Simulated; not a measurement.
**CHAl (singlet): trial inputs and their diagnosis at angle C2–Al1–H3 = 156.8°**

3 inputs are run for CHAl (singlet) as typed; the log has to tell whether the result can be used and what must change.

Method: the settings change from run to run; program: unnamed code, Gaussian basis.

13 further runs of the same task are left out: 3 for a known fault of the program, 7 that didn't finish, 3 set aside as unsound or not needed.

## 1. The geometry

The geometry derives from a PBE0/def2-TZVP stationary point (not a proven minimum). One angle is set to the value named; bond lengths are kept.

3 atoms, charge 0, spin multiplicity 1.

Atoms are counted from 1 here; the program's logs count them from 0.

Bond lengths: Al1–C2 1.924 Å, Al1–H3 1.591 Å. Angles: C2–Al1–H3 156.8°.

As a file:

```mol
CHAl
  3D, bonds by distance, orders not assigned

  3  2  0  0  0  0  0  0  0  0999 V2000
   -0.2356    0.0000    0.1085 Al  0  0
    0.1512    0.0000   -1.7757 C   0  0
    0.0844    0.0000    1.6672 H   0  0
  1  2  8  0
  1  3  8  0
M  END
```

## 2. Input 1

in.yaml

```yaml
crystal:
  periodic: [false, false, false]
  atoms:
    - {symbol: Al, position_ang: [-0.235572, 0.000000, 0.108543]}
    - {symbol: C, position_ang: [0.151207, 0.000000, -1.775699]}
    - {symbol: H, position_ang: [0.084365, 0.000000, 1.667156]}
basis:
  gaussian: {orbitals: aug-cc-pVDZ}
magnetization: {spin_polarized: false}
correlation: {method: qcisd_t, electrons: outside_noble_gas}
```

Run with:

```sh
$ dft run in.yaml --threads 1 --pin off --events-out ev --progress --plain --max-ram 2393MiB
```

The log of the run:

```text
Error: YAML parse error: error: line 10 column 23: unknown variant `qcisd_t`, expected one of mp2, rpa, ccsd, ccsd_t, bccd, bccd_t, ccsdt, ccsdt_q, ccsdt_q_b, ccsdtq, fci, sc_nevpt2, fic_nevpt4_sd, fic_mrcisd_q, fic_mrcisd_q_relaxed
  --> <input>:10:23
   |
 8 |   gaussian: {orbitals: aug-cc-pVDZ}
 9 | magnetization: {spin_polarized: false}
10 | correlation: {method: qcisd_t, electrons: outside_noble_gas}
   |                       ^ unknown variant `qcisd_t`, expected one of mp2, rpa, ccsd, ccsd_t, bccd, bccd_t, ccsdt, ccsdt_q, ccsdt_q_b, ccsdtq, fci, sc_nevpt2, fic_nevpt4_sd, fic_mrcisd_q, fic_mrcisd_q_relaxed
```

It took 0.03 s on 1 thread of AMD EPYC 9R14, shared host.

**Diagnosis.** The run was refused. The method's name isn't one that the program knows. Cure: name one from the list in the message.

## 3. Input 2

in.yaml

```yaml
crystal:
  periodic: [false, false, false]
  atoms:
    - {symbol: Al, position_ang: [-0.235572, 0.000000, 0.108543]}
    - {symbol: C, position_ang: [0.151207, 0.000000, -1.775699]}
    - {symbol: H, position_ang: [0.084365, 0.000000, 1.667156]}
basis:
  gaussian: {orbitals: "6-31++G**"}
magnetization: {spin_polarized: false}
correlation: {method: ccsd_t, frozen_orbitals: {Al: 9}}
accuracy: high
```

Same command.

The log of the run:

```text
Functional definition: HF
  name "HF"
  cite "Fock, Z. Phys. 61, 126 (1930) doi:10.1007/BF01340294"
  parent pbe
  exchange = exact_x
  correlation = 0
Error: "frozen_orbitals" has no count for C
```

Run time: 0.06 s. Hardware: 1 thread of AMD EPYC 9R14, shared host.

Diagnosis: The run was refused. The frozen-orbital counts are incomplete or too large. Cure: leave frozen_orbitals out, or give each element a count that its core has.

## 4. Input 3

in.yaml

```yaml
crystal:
  periodic: [false, false, false]
  atoms:
    - {symbol: Al, position_ang: [-0.235572, 0.000000, 0.108543]}
    - {symbol: C, position_ang: [0.151207, 0.000000, -1.775699]}
    - {symbol: H, position_ang: [0.084365, 0.000000, 1.667156]}
basis:
  gaussian: {orbitals: def2-SVP}
correlation: {method: fic_mrcisd_q, electrons: outside_noble_gas, active_space: {window: {electrons: 2, orbitals: 2}, places: [1, 2]}}
accuracy: high
```

Same command.

The log of the run:

```text
Error: invalid value for `correlation.active_space`: name one of window, places and ras
```

Run time: 0.03 s. Hardware: 1 thread of AMD EPYC 9R14, shared host.

Diagnosis: The run was refused. The active space is defined twice. To mend it, keep one definition.

## 5. Summary

```
input                     level    ended                                                  cause    time
    1     'qcisd_t'/aug-cc-pVDZ  refused     the method's name isn't one that the program knows  0.03 s
    2  CCSD(T) on RHF/6-31++G**  refused  the frozen-orbital counts are incomplete or too large  0.06 s
    3    MRCISD+Q(2,2)/def2-SVP  refused                      the active space is defined twice  0.03 s
```

3 refused.
